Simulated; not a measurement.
# AlBH2 (singlet): from Hartree-Fock to the top rungs at scale of all distances = 1.503, cc-pVDZ

Aim: climb from Hartree-Fock through coupled cluster and multireference methods for AlBH2 (singlet) at one geometry and basis, and see what each rung misses.

The runs use an electronic-structure code, Gaussian basis; cc-pVDZ, core rule «outside noble gas», up to 6 orbitals frozen.

The runs, in order: UHF; CCSD(T) on RHF; CCSD(T) on UHF; BCCD(T) on RHF; CISD; CCSDT(Q) on RHF; CCSDT(Q) on UHF; CASSCF and MRCISD+Q, 2 electrons in 2 orbitals; CASSCF and NEVPT2, 2 electrons in 2 orbitals; CASSCF and MRCISD+Q, 8 electrons in 10 orbitals; CASSCF and MRCISD+Q(relaxed), 8 electrons in 10 orbitals; CASSCF and NEVPT2, 8 electrons in 10 orbitals.

13 further runs of the same task are left out: 1 for a mislabelled method, 10 that didn't finish, 2 set aside as unsound or not needed.

**1. What is computed**

The geometry derives from a PBE0/def2-TZVP stationary point (not a proven minimum). All distances are scaled together.

4 atoms, charge 0, spin multiplicity 1.

Atoms are counted from 1 here; the program's logs count them from 0.

No contacts short enough for the rule that draws bonds.

As a file:

```xyz
4
charge 0, multiplicity 1
B     0.0000    0.0000    2.2316
Al    0.0000    0.0000   -1.1358
H     0.0000    1.5105    3.2336
H     0.0000   -1.5105    3.2336
```

In the tables R marks a restricted determinant and U an unrestricted one; 'valence' is the active space of 8 electrons in 10 orbitals; 'pair' is the active space of 2 electrons in 2 orbitals; energies count from the table's Hartree-Fock row.

**2. UHF**

in.yaml

```yaml
crystal:
  periodic: [false, false, false]
  atoms:
    - {symbol: B, position_ang: [0.000000, 0.000000, 2.231632]}
    - {symbol: Al, position_ang: [0.000000, 0.000000, -1.135765]}
    - {symbol: H, position_ang: [0.000000, 1.510485, 3.233586]}
    - {symbol: H, position_ang: [0.000000, -1.510485, 3.233586]}
basis:
  gaussian: {orbitals: cc-pVDZ}
magnetization: {spin_polarized: true, initial_magnetization: 0}
hamiltonian: {xc: hf}
output: {orbitals: {seedname: orbitals}}
```

Launch:

```
> dft run in.yaml --threads 1 --pin off --events-out ev --progress --plain --max-ram 2393MiB
```

Output:

```text
Functional definition: HF
  name "HF"
  cite "Fock, Z. Phys. 61, 126 (1930) doi:10.1007/BF01340294"
  parent pbe
  exchange = exact_x
  correlation = 0
405 factors; integrals over basis functions are off by at most 1.0e-3 eV
mean field evaluation 1: about -7276.9343 eV, gradient 8.0e0 eV
mean field evaluation 2: about -7276.9449 eV, gradient 8.0e0 eV
mean field evaluation 4: about -7278.6016 eV, gradient 1.3e0 eV
mean field evaluation 8: about -7278.6642 eV, gradient 5.3e-3 eV
mean field evaluation 16: about -7278.8888 eV, gradient 2.1e-1 eV
mean field evaluation 32: about -7278.6674 eV, gradient 3.3e-1 eV
mean field evaluation 64: about -7278.7059 eV, gradient 4.1e-1 eV
mean field evaluation 96: about -7278.3450 eV, gradient 3.3e0 eV
mean field evaluation 128: about -7278.3790 eV, gradient 2.0e0 eV
mean field evaluation 160: about -7275.4638 eV, gradient 8.9e0 eV
mean field evaluation 192: about -7278.5158 eV, gradient 3.2e-2 eV
mean field evaluation 224: about -7268.8594 eV, gradient 1.1e1 eV
mean field evaluation 256: about -7278.8922 eV, gradient 9.7e-6 eV
mean field -7278.89223111 eV, -267.4943556831 hartree, gradient 9.7e-6 eV, S^2 0.714942; 10 other end points of the search recorded, 0 dependent functions left out
reference -7278.89223111 eV, -267.4943556831 hartree; 10, 10 occupied and 32, 32 virtual orbitals, 405 factors
Total energy: -7278.89223111 eV, -267.4943556831 hartree
```

It took 1.3 s on 1 thread of Arm Neoverse V2, shared host.

From the report: ⟨S²⟩ of the determinant 0.715 (pure singlet: 0.00). The determinant is far from a pure spin state, so its energy mixes those of several spin states (harmless only where they are near-degenerate, as at dissociation).

The unrestricted solution breaks the spin symmetry, so the restricted determinant is unstable here.

**3. CCSD(T) on RHF**

in.yaml: that of step 2 with these lines changed.

```diff
@@ -9,4 +9,3 @@
   gaussian: {orbitals: cc-pVDZ}
-magnetization: {spin_polarized: true, initial_magnetization: 0}
-hamiltonian: {xc: hf}
-output: {orbitals: {seedname: orbitals}}
+magnetization: {spin_polarized: false}
+correlation: {method: ccsd_t, electrons: outside_noble_gas}
```

Same command.

Output, cut to the lines that bear on the results:

```text
Functional definition: HF
  name "HF"
  cite "Fock, Z. Phys. 61, 126 (1930) doi:10.1007/BF01340294"
  parent pbe
[...]
405 factors; integrals over basis functions are off by at most 1.0e-3 eV
[...]
mean field -7278.66416268 eV, -267.4859743226 hartree, gradient 2.2e-6 eV, S^2 0.000000; 0 other end points of the search recorded, 0 dependent functions left out; unrestricted orbitals would lower it
6 core orbitals not correlated: weight in the atoms' cores, before any rotation towards them, 1.000 or more for the frozen orbitals, at most 0.000 for the correlated occupied ones
reference -7278.66416268 eV, -267.4859743226 hartree; 4, 4 occupied and 32, 32 virtual orbitals, 405 factors
second order -3.68335653 eV of doubles, -0.00000000 eV of singles
cycle   1  -4.43572390 eV  change   -7.5e-1 eV  update   1.1e-1
[...]
cycle  14  -4.95906178 eV  change   -3.7e-6 eV  update   1.5e-6
perturbative correction -0.21726322 eV, -0.0079842760 hartree
Total energy: -7283.84048767 eV, -267.6762007575 hartree
```

Wall time 0.45 s (1 thread of Arm Neoverse V2, shared host).

From the report: correlation -5.1763 eV; T1 0.032; largest double amplitude 0.17.

**4. CCSD(T) on UHF**

in.yaml: that of step 3 with these lines changed.

```diff
@@ -9,3 +9,3 @@
   gaussian: {orbitals: cc-pVDZ}
-magnetization: {spin_polarized: false}
+magnetization: {spin_polarized: true, initial_magnetization: 0}
 correlation: {method: ccsd_t, electrons: outside_noble_gas}
```

Same command.

Output, cut to the lines that bear on the results:

```text
Functional definition: HF
  name "HF"
  cite "Fock, Z. Phys. 61, 126 (1930) doi:10.1007/BF01340294"
  parent pbe
[...]
405 factors; integrals over basis functions are off by at most 1.0e-3 eV
[...]
mean field -7278.89223111 eV, -267.4943556831 hartree, gradient 9.8e-6 eV, S^2 0.714943; 27 other end points of the search recorded, 0 dependent functions left out
determinant -7278.89223111 eV, -267.4943556831 hartree, with singles and doubles -7283.54675576 eV, -267.6654063088 hartree
determinant -7278.51585582 eV, -267.4805241462 hartree, with singles and doubles -7282.71794892 eV, -267.6349482194 hartree
determinant -7278.43278359 eV, -267.4774712982 hartree, with singles and doubles -7282.62320344 eV, -267.6314663872 hartree
determinant -7277.54141317 eV, -267.4447140393 hartree, with singles and doubles -7281.95695893 eV, -267.6069823530 hartree
[...]
determinant -7276.19128080 eV, -267.3950975897 hartree, with singles and doubles -7281.44786706 eV, -267.5882735719 hartree
determinant -7275.65527429 eV, -267.3753997140 hartree, with singles and doubles -7279.95521415 eV, -267.5334195892 hartree
determinant -7278.66416268 eV, -267.4859743226 hartree, with singles and doubles -7283.62485840 eV, -267.6682765280 hartree
6 core orbitals not correlated: weight in the atoms' cores, before any rotation towards them, 1.000 or more for the frozen orbitals, at most 0.000 for the correlated occupied ones
reference -7278.89223111 eV, -267.4943556831 hartree; 4, 4 occupied and 32, 32 virtual orbitals, 405 factors
second order -3.05000384 eV of doubles, -0.00000000 eV of singles
cycle   1  -4.65128799 eV  change    3.2e-3 eV  update   9.2e-3
[...]
cycle  13  -4.67824632 eV  change   -5.4e-8 eV  update   2.0e-6
perturbative correction -0.20958508 eV, -0.0077021096 hartree
Total energy: -7283.78006251 eV, -267.6739801738 hartree
```

Run time: 6.5 s. Hardware: 1 thread of Arm Neoverse V2, shared host.

From the report: ⟨S²⟩ of the determinant 0.715 (pure singlet: 0.00); correlation -4.8878 eV; T1 0.099; largest double amplitude 0.18. The determinant is far from a pure spin state, so its energy mixes those of several spin states (harmless only where they are near-degenerate, as at dissociation).

**5. BCCD(T) on RHF**

in.yaml: that of step 4 with these lines changed.

```diff
@@ -9,3 +9,3 @@
   gaussian: {orbitals: cc-pVDZ}
-magnetization: {spin_polarized: true, initial_magnetization: 0}
-correlation: {method: ccsd_t, electrons: outside_noble_gas}
+magnetization: {spin_polarized: false}
+correlation: {method: bccd_t, electrons: outside_noble_gas}
```

Same command.

Output, cut to the lines that bear on the results:

```text
Functional definition: HF
  name "HF"
  cite "Fock, Z. Phys. 61, 126 (1930) doi:10.1007/BF01340294"
  parent pbe
[...]
405 factors; integrals over basis functions are off by at most 1.0e-3 eV
[...]
mean field -7278.66416268 eV, -267.4859743226 hartree, gradient 2.2e-6 eV, S^2 0.000000; 0 other end points of the search recorded, 0 dependent functions left out; unrestricted orbitals would lower it
6 core orbitals not correlated: weight in the atoms' cores, before any rotation towards them, 1.000 or more for the frozen orbitals, at most 0.000 for the correlated occupied ones
reference -7278.66416268 eV, -267.4859743226 hartree; 4, 4 occupied and 32, 32 virtual orbitals, 405 factors
second order -3.68335653 eV of doubles, -0.00000000 eV of singles
cycle   1  -4.45763206 eV  change   -7.7e-1 eV  update   1.1e-1
[...]
cycle  13  -4.94361818 eV  change   -3.9e-6 eV  update   3.3e-6
perturbative correction -0.23004726 eV, -0.0084540808 hartree
Total energy: -7283.83782811 eV, -267.6761030206 hartree
```

It took 0.54 s on 1 thread of Arm Neoverse V2, shared host.

From the report: correlation -5.1737 eV; largest double amplitude 0.17.

**6. CISD**

in.yaml: that of step 5 with these lines changed.

```diff
@@ -9,3 +9,2 @@
   gaussian: {orbitals: cc-pVDZ}
-magnetization: {spin_polarized: false}
-correlation: {method: bccd_t, electrons: outside_noble_gas}
+correlation: {active_space: {ras: {orbitals: [4, 0, 32], electrons: 8, max_holes: 2, max_particles: 2}, fixed_orbitals: true}}
```

Same command.

Output:

```text
Functional definition: HF
  name "HF"
  cite "Fock, Z. Phys. 61, 126 (1930) doi:10.1007/BF01340294"
  parent pbe
  exchange = exact_x
  correlation = 0
405 factors; integrals over basis functions are off by at most 1.0e-3 eV
mean field evaluation 1: about -7276.9417 eV, gradient 1.1e1 eV
mean field evaluation 2: about -7276.9420 eV, gradient 1.1e1 eV
mean field evaluation 4: about -7278.6031 eV, gradient 1.9e0 eV
mean field evaluation 8: about -7278.6642 eV, gradient 6.4e-5 eV
mean field -7278.66416268 eV, -267.4859743226 hartree, gradient 2.2e-6 eV, S^2 0.000000; 0 other end points of the search recorded, 0 dependent functions left out
reference -7278.66416268 eV, -267.4859743226 hartree; 10, 10 occupied and 32, 32 virtual orbitals, 405 factors
state -7283.10923301 eV, -267.6493276444 hartree
Total energy: -7283.10923301 eV, -267.6493276444 hartree
```

It took 0.75 s on 1 thread of Arm Neoverse V2, shared host.

From the report: 6,489 determinants.

**7. CCSDT(Q) on RHF**

in.yaml: that of step 6 with these lines changed.

```diff
@@ -9,2 +9,3 @@
   gaussian: {orbitals: cc-pVDZ}
-correlation: {active_space: {ras: {orbitals: [4, 0, 32], electrons: 8, max_holes: 2, max_particles: 2}, fixed_orbitals: true}}
+magnetization: {spin_polarized: false}
+correlation: {method: ccsdt_q, electrons: outside_noble_gas}
```

Launched as before.

Output, cut to the lines that bear on the results:

```text
Functional definition: HF
  name "HF"
  cite "Fock, Z. Phys. 61, 126 (1930) doi:10.1007/BF01340294"
  parent pbe
[...]
774 factors; integrals over basis functions are off by at most 1.5e-7 eV
[...]
mean field -7278.66416221 eV, -267.4859743055 hartree, gradient 2.4e-6 eV, S^2 0.000000; 0 other end points of the search recorded, 0 dependent functions left out; unrestricted orbitals would lower it
6 core orbitals not correlated: weight in the atoms' cores, before any rotation towards them, 1.000 or more for the frozen orbitals, at most 0.000 for the correlated occupied ones
reference -7278.66416221 eV, -267.4859743055 hartree; 4, 4 occupied and 32, 32 virtual orbitals, 774 factors
second order -3.68341888 eV of doubles, -0.00000000 eV of singles
cycle   1  -4.43574944 eV  change   -7.5e-1 eV  update   1.2e-1
[...]
cycle  22  -5.23538668 eV  change    9.6e-8 eV  update   4.5e-7
perturbative correction -0.01722457 eV, -0.0006329912 hartree
Total energy: -7283.91677346 eV, -267.6790042085 hartree
```

It took 2.6 s on 1 thread of Arm Neoverse V2, shared host.

From the report: correlation -5.2526 eV; T1 0.036; largest double amplitude 0.21.

**8. CCSDT(Q) on UHF**

in.yaml: that of step 7 with these lines changed.

```diff
@@ -9,3 +9,3 @@
   gaussian: {orbitals: cc-pVDZ}
-magnetization: {spin_polarized: false}
+magnetization: {spin_polarized: true, initial_magnetization: 0}
 correlation: {method: ccsdt_q, electrons: outside_noble_gas}
```

Launched as before.

Output, cut to the lines that bear on the results:

```text
Functional definition: HF
  name "HF"
  cite "Fock, Z. Phys. 61, 126 (1930) doi:10.1007/BF01340294"
  parent pbe
[...]
774 factors; integrals over basis functions are off by at most 1.5e-7 eV
[...]
mean field -7278.89223380 eV, -267.4943557817 hartree, gradient 8.8e-6 eV, S^2 0.714947; 27 other end points of the search recorded, 0 dependent functions left out
determinant -7278.89223380 eV, -267.4943557817 hartree, with singles and doubles -7283.54676815 eV, -267.6654067643 hartree
determinant -7278.51586419 eV, -267.4805244538 hartree, with singles and doubles -7282.71796853 eV, -267.6349489398 hartree
determinant -7278.43279106 eV, -267.4774715725 hartree, with singles and doubles -7282.62322377 eV, -267.6314671343 hartree
determinant -7277.54141961 eV, -267.4447142759 hartree, with singles and doubles -7281.95698508 eV, -267.6069833139 hartree
[...]
determinant -7276.19128858 eV, -267.3950978758 hartree, with singles and doubles -7281.44789106 eV, -267.5882744537 hartree
determinant -7275.65528359 eV, -267.3754000558 hartree, with singles and doubles -7279.95523165 eV, -267.5334202322 hartree
determinant -7278.66416221 eV, -267.4859743055 hartree, with singles and doubles -7283.62487672 eV, -267.6682772012 hartree
6 core orbitals not correlated: weight in the atoms' cores, before any rotation towards them, 1.000 or more for the frozen orbitals, at most 0.000 for the correlated occupied ones
reference -7278.89223380 eV, -267.4943557817 hartree; 4, 4 occupied and 32, 32 virtual orbitals, 774 factors
second order -3.05004724 eV of doubles, -0.00000000 eV of singles
cycle   1  -3.81046042 eV  change   -7.6e-1 eV  update   1.2e-1
[...]
cycle  26  -4.99772364 eV  change    2.0e-7 eV  update   3.0e-7
perturbative correction -0.02199227 eV, -0.0008082011 hartree
Total energy: -7283.91194971 eV, -267.6788269391 hartree
```

Wall time 18 s (1 thread of Arm Neoverse V2, shared host).

From the report: ⟨S²⟩ of the determinant 0.715 (pure singlet: 0.00); correlation -5.0197 eV; T1 0.121; largest double amplitude 0.26. The determinant is far from a pure spin state, so its energy mixes those of several spin states (harmless only where they are near-degenerate, as at dissociation).

**9. CASSCF and MRCISD+Q, 2 electrons in 2 orbitals**

in.yaml: that of step 8 with these lines changed.

```diff
@@ -9,3 +9,2 @@
   gaussian: {orbitals: cc-pVDZ}
-magnetization: {spin_polarized: true, initial_magnetization: 0}
-correlation: {method: ccsdt_q, electrons: outside_noble_gas}
+correlation: {method: fic_mrcisd_q, electrons: outside_noble_gas, active_space: {window: {electrons: 2, orbitals: 2}}}
```

Same command.

Output, cut to the lines that bear on the results:

```text
Functional definition: HF
  name "HF"
  cite "Fock, Z. Phys. 61, 126 (1930) doi:10.1007/BF01340294"
  parent pbe
[...]
405 factors; integrals over basis functions are off by at most 1.0e-3 eV
[...]
mean field -7278.66416268 eV, -267.4859743226 hartree, gradient 2.2e-6 eV, S^2 0.000000; 0 other end points of the search recorded, 0 dependent functions left out; unrestricted orbitals would lower it
reference -7278.66416268 eV, -267.4859743226 hartree; 10, 10 occupied and 32, 32 virtual orbitals, 405 factors
state -7279.28990449 eV, -267.5089699101 hartree
contracted CI cycle   1: correlation 0.00000000 eV, 0.0000000000 hartree, residual 1.23e1 eV
contracted CI cycle   2: correlation -3.76747533 eV, -0.1384521645 hartree, residual 2.80e0 eV
contracted CI cycle   3: correlation -3.99986628 eV, -0.1469923746 hartree, residual 1.05e0 eV
[...]
contracted CI cycle   5: correlation -4.12047055 eV, -0.1514244997 hartree, residual 1.45e-1 eV
contracted CI cycle   6: correlation -4.12114037 eV, -0.1514491154 hartree, residual 6.21e-2 eV
contracted CI cycle   7: correlation -4.12125575 eV, -0.1514533555 hartree, residual 2.16e-2 eV
contracted CI cycle   8: correlation -4.12126936 eV, -0.1514538556 hartree, residual 8.72e-3 eV
contracted CI cycle   9: correlation -4.12127156 eV, -0.1514539364 hartree, residual 3.17e-3 eV
contracted CI cycle  10: correlation -4.12127188 eV, -0.1514539482 hartree, residual 1.40e-3 eV
contracted CI cycle  11: correlation -4.12127194 eV, -0.1514539503 hartree, residual 5.66e-4 eV
contracted CI cycle  12: correlation -4.12127195 eV, -0.1514539506 hartree, residual 2.27e-4 eV
state -7279.07841087 eV, -267.5011976629 hartree; corrected -7283.84641284 eV, -267.6764185035 hartree
state -7279.28990449 eV, -267.5089699101 hartree; corrected -7283.92397080 eV, -267.6792687060 hartree
Total energy: -7283.92397080 eV, -267.6792687060 hartree
```

Run time: 0.99 s. Hardware: 1 thread of Arm Neoverse V2, shared host.

From the report: 4 determinants; active occupations 1.88, 0.12.

**10. CASSCF and NEVPT2, 2 electrons in 2 orbitals**

in.yaml: that of step 9 with these lines changed.

```diff
@@ -9,2 +9,2 @@
   gaussian: {orbitals: cc-pVDZ}
-correlation: {method: fic_mrcisd_q, electrons: outside_noble_gas, active_space: {window: {electrons: 2, orbitals: 2}}}
+correlation: {method: sc_nevpt2, electrons: outside_noble_gas, active_space: {window: {electrons: 2, orbitals: 2}}}
```

The command is unchanged.

Output, cut to the lines that bear on the results:

```text
Functional definition: HF
  name "HF"
  cite "Fock, Z. Phys. 61, 126 (1930) doi:10.1007/BF01340294"
  parent pbe
[...]
405 factors; integrals over basis functions are off by at most 1.0e-3 eV
[...]
mean field -7278.66416268 eV, -267.4859743226 hartree, gradient 2.2e-6 eV, S^2 0.000000; 0 other end points of the search recorded, 0 dependent functions left out; unrestricted orbitals would lower it
reference -7278.66416268 eV, -267.4859743226 hartree; 10, 10 occupied and 32, 32 virtual orbitals, 405 factors
state -7279.28990449 eV, -267.5089699101 hartree
state -7279.28990449 eV, -267.5089699101 hartree; corrected -7282.46633369 eV, -267.6257015302 hartree
state -7279.07841087 eV, -267.5011976629 hartree
state -7279.07841087 eV, -267.5011976629 hartree; corrected -7282.34889062 eV, -267.6213855770 hartree
state -7279.28990449 eV, -267.5089699101 hartree; corrected -7282.46633369 eV, -267.6257015302 hartree
Total energy: -7282.46633369 eV, -267.6257015302 hartree
```

It took 0.63 s on 1 thread of Arm Neoverse V2, shared host.

From the report: 4 determinants; active occupations 1.88, 0.12.

**11. CASSCF and MRCISD+Q, 8 electrons in 10 orbitals**

in.yaml: that of step 10 with these lines changed.

```diff
@@ -9,2 +9,2 @@
   gaussian: {orbitals: cc-pVDZ}
-correlation: {method: sc_nevpt2, electrons: outside_noble_gas, active_space: {window: {electrons: 2, orbitals: 2}}}
+correlation: {method: fic_mrcisd_q, electrons: outside_noble_gas, active_space: {window: {electrons: 8, orbitals: 10}, shells: [{species: Al, l: s, shell: 3}, {species: Al, l: p, shell: 3}, {species: B, l: s, shell: 2}, {species: B, l: p, shell: 2}, {species: H, l: s, shell: 1}]}}
```

The command is unchanged.

Output, cut to the lines that bear on the results:

```text
Functional definition: HF
  name "HF"
  cite "Fock, Z. Phys. 61, 126 (1930) doi:10.1007/BF01340294"
  parent pbe
[...]
774 factors; integrals over basis functions are off by at most 1.5e-7 eV
[...]
mean field -7278.66416221 eV, -267.4859743055 hartree, gradient 2.4e-6 eV, S^2 0.000000; 0 other end points of the search recorded, 0 dependent functions left out; unrestricted orbitals would lower it
reference -7278.66416221 eV, -267.4859743055 hartree; 10, 10 occupied and 32, 32 virtual orbitals, 774 factors
state -7282.06110698 eV, -267.6108097232 hartree
contracted CI cycle   1: correlation 0.00000000 eV, 0.0000000000 hartree, residual 8.68e0 eV
contracted CI cycle   2: correlation -1.63882467 eV, -0.0602256959 hartree, residual 2.03e0 eV
contracted CI cycle   3: correlation -1.72709739 eV, -0.0634696584 hartree, residual 4.59e-1 eV
contracted CI cycle   4: correlation -1.73152282 eV, -0.0636322901 hartree, residual 1.10e-1 eV
contracted CI cycle   5: correlation -1.73178315 eV, -0.0636418569 hartree, residual 2.83e-2 eV
contracted CI cycle   6: correlation -1.73179974 eV, -0.0636424667 hartree, residual 7.31e-3 eV
contracted CI cycle   7: correlation -1.73180081 eV, -0.0636425059 hartree, residual 1.70e-3 eV
contracted CI cycle   8: correlation -1.73180087 eV, -0.0636425080 hartree, residual 4.33e-4 eV
state -7282.06110698 eV, -267.6108097232 hartree; corrected -7283.87973975 eV, -267.6776432448 hartree
Total energy: -7283.87973975 eV, -267.6776432448 hartree
Checks for a lower state left out: starts, orbital_swaps
```

Wall time 8 s (1 thread of Arm Neoverse V2, shared host); peak memory 0.54 GiB.

From the report: 11,148 determinants; active occupations 1.93, 1.91, 1.90, 1.84, 0.13, 0.08, 0.07, 0.05, 0.05, 0.03.

(Part 1 of 2 ends here.)
